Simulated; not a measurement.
# Rock-salt YN: properties by level of theory

Reference values: lattice constant a 4.877 Å (measured, temperature not stated, not corrected to a static lattice; as tabulated in Soto et al. (2007), arXiv:cond-mat/0703568).

```json
[
 {"level (code)": "LDA", "lattice parameter a (Å)": "4.820", "bulk modulus B0 (GPa)": "182", "band gap (eV)": "0.09"},
 {"level (code)": "PBE-D4", "lattice parameter a (Å)": "4.869", "bulk modulus B0 (GPa)": "166", "band gap (eV)": "0.17"},
 {"level (code)": "HSE06-D3(BJ)", "lattice parameter a (Å)": "4.833", "bulk modulus B0 (GPa)": "184", "band gap (eV)": "1.03"},
 {"level (code)": "PBE0-D3(BJ)", "lattice parameter a (Å)": "4.843", "bulk modulus B0 (GPa)": "182", "band gap (eV)": "1.68"},
 {"level (code)": "r²SCAN0", "lattice parameter a (Å)": "4.882", "bulk modulus B0 (GPa)": "178", "band gap (eV)": "2.02"}
]
```

Computed values are for a static lattice. Spin–orbit coupling is included only where a level's name says +SOC; with heavier elements it mostly lowers gaps and can invert bands.  Bulk moduli are at each level's own equilibrium cell. So are the band gaps, except those of LDA and r²SCAN0, which are at the measured cell. Cutoffs and k meshes differ between the levels. The program's density-functional and Hartree–Fock values are scalar-relativistic unless marked +SOC, with PAW data made under PBE.

The program's density-functional and Hartree–Fock values are scalar-relativistic unless marked +SOC, with PAW data made under PBE.

The computed numbers hold no vibrational or temperature effects.

The program is a quantum-chemistry and plane-wave code.
